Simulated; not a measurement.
# H3O (doublet): inputs that go wrong at distance O1–H3 along a hydrogen transfer = 1.028 Å

2 inputs are run for H3O (doublet) as typed; the log has to tell whether the result can be used and what must change.

Method: the settings change from run to run; program: unnamed code, Gaussian basis.

4 further runs of the same task are left out: 4 that didn't finish.

## Step 1: What is computed

The geometry derives from fragments relaxed apart (PBE0/def2-TZVP) and kept rigid, so it is no stationary point. A hydrogen atom is moved between rigid fragments.

4 atoms, charge 0, spin multiplicity 2.

Atoms are counted from 1 here; the program's logs count them from 0.

Bond lengths: O1–H2 0.960 Å, O1–H3 1.028 Å. Angles: H2–O1–H3 105.1°.

## Step 2: Try 1

in.yaml reads:

```yaml
crystal:
  periodic: [false, false, false]
  atoms:
    - {symbol: O, position_ang: [-0.156977, -0.049094, 0.000000]}
    - {symbol: H, position_ang: [-0.406287, 0.877481, 0.000000]}
    - {symbol: H, position_ang: [0.871023, -0.049094, 0.000000]}
    - {symbol: H, position_ang: [2.027023, -0.049094, 0.000000]}
basis:
  gaussian: {orbitals: 6-31G}
magnetization: {spin_polarized: false, initial_magnetization: 1}
correlation: {active_space: {ras: {orbitals: [4, 1, 9], electrons: 10, max_holes: 2, max_particles: 2}, fixed_orbitals: true}}
accuracy: high
```

The run is started by

```console
dft run in.yaml --threads 1 --pin off --events-out ev --progress --plain --max-ram 2393MiB
```

Standard output:

```text
Functional definition: HF
  name "HF"
  cite "Fock, Z. Phys. 61, 126 (1930) doi:10.1007/BF01340294"
  parent pbe
  exchange = exact_x
  correlation = 0
278 factors; integrals over basis functions are off by at most 6.3e-9 eV
mean field evaluation 1: about -2078.3677 eV, gradient 2.8e1 eV
mean field evaluation 2: about -2078.3688 eV, gradient 2.8e1 eV
mean field evaluation 4: about -2080.3918 eV, gradient 2.7e0 eV
mean field evaluation 8: about -2080.4643 eV, gradient 1.3e-4 eV
mean field evaluation 16: about -2080.4643 eV, gradient 2.4e-8 eV
mean field -2080.46427606 eV, -76.4556519558 hartree, gradient 2.4e-8 eV, S^2 0.750000; 0 other end points of the search recorded, 0 dependent functions left out
reference -2080.46427606 eV, -76.4556519558 hartree; 6, 5 occupied and 9, 10 virtual orbitals, 278 factors
Error: 10 electrons in 14 orbitals form no window around the highest filled level of the reference
```

Run time: 0.09 s. Hardware: 1 thread of Arm Neoverse V1, shared host.

What is wrong: The run stopped with an error. The electron count of the restricted space is wrong. Fix: count the correlated electrons again.

## Step 3: Try 2

in.yaml reads:

```yaml
crystal:
  periodic: [false, false, false]
  atoms:
    - {symbol: O, position_ang: [-0.156977, -0.049094, 0.000000]}
    - {symbol: H, position_ang: [-0.406287, 0.877481, 0.000000]}
    - {symbol: H, position_ang: [0.871023, -0.049094, 0.000000]}
    - {symbol: H, position_ang: [2.027023, -0.049094, 0.000000]}
basis:
  gaussian: {orbitals: 6-31G}
magnetization: {spin_polarized: false, initial_magnetization: 1}
correlation: {method: sc_nevpt2, electrons: outside_noble_gas, active_space: {window: {electrons: 3, orbitals: 3}, states: [{multiplicity: 2, irrep: T2g, weights: [1]}]}}
scf: {lower_state_search: off}
```

The command is unchanged.

Standard output:

```text
Functional definition: HF
  name "HF"
  cite "Fock, Z. Phys. 61, 126 (1930) doi:10.1007/BF01340294"
  parent pbe
  exchange = exact_x
  correlation = 0
these checks for a lower state are left out or cut short: stability, starts, cluster_reference, orbital_swaps, neighbouring_geometries, increment
269 factors; integrals over basis functions are off by at most 2.2e-8 eV
mean field evaluation 1: about -2078.3677 eV, gradient 2.8e1 eV
mean field evaluation 2: about -2078.3688 eV, gradient 2.8e1 eV
mean field evaluation 4: about -2080.3918 eV, gradient 2.7e0 eV
mean field evaluation 8: about -2080.4643 eV, gradient 1.3e-4 eV
mean field -2080.46427603 eV, -76.4556519548 hartree, gradient 2.6e-6 eV, S^2 0.750000; 0 other end points of the search recorded, 0 dependent functions left out
reference -2080.46427603 eV, -76.4556519548 hartree; 6, 5 occupied and 9, 10 virtual orbitals, 269 factors
Error: the irrep T2g is not accepted for these orbitals, which take A', A'', or 1 to 2
```

Wall time 0.09 s (1 thread of Arm Neoverse V1, shared host).

**Diagnosis.** The run stopped with an error. The symmetry label isn't in the molecule's group. Cure: name an irrep that the log lists.

## Step 4: Summary

```
try              level                ended                                                cause    time
  1         CISD/6-31G  stopped by an error  the electron count of the restricted space is wrong  0.09 s
  2  NEVPT2(3,3)/6-31G  stopped by an error     the symmetry label isn't in the molecule's group  0.09 s
```

2 stopped by an error.
